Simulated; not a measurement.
# Lattice thermal conductivity of ZnS (zinc blende, F-43m)

Method: the phonon Boltzmann equation with three-phonon and isotope scattering; r2SCAN functional, plane-wave PAW; third-order constants from a 54-atom supercell out to 4.9 Å, harmonic mesh 6×6×6, k mesh 6×6×6, scattering mesh 17×17×17. Another polymorph of this substance is known too; which is more stable was not tested here. Dynamical quadrupoles are not included in the interpolation of the phonons between the solved wave vectors. Unless called populations, κ holds the coherence term between modes besides the Boltzmann populations.

```tsv
T (K)	κ (W/m/K)	κ, relaxation time	coherences (mean)
100	160	160	0.012
150	91	90	0.023
200	65	64	0.032
250	51	50	0.040
300	42	41	0.047
400	32	31	0.060
500	26	25	0.071
600	22	21	0.082
800	17	16	0.10
```

| Item | Result |
|---|---|
| highest phonon frequency | 10.3 THz |
| exponent n of κ ∝ T⁻ⁿ above 300 K | 0.95 |

Computed at 300 K against measurement: lattice thermal conductivity 42.2 computed, 27 measured W/(m K) (+56 %; Cormac Toher, Corey Oses, Jose J. Plata et al., Physical Review Materials (2017), arXiv:1611.05714).  

The result is for a perfect infinite crystal and omits four-phonon processes.

No phase change or melting is allowed for: the numbers belong to this structure as given.

The PAW data sets were generated under PBE and serve the other functionals too.
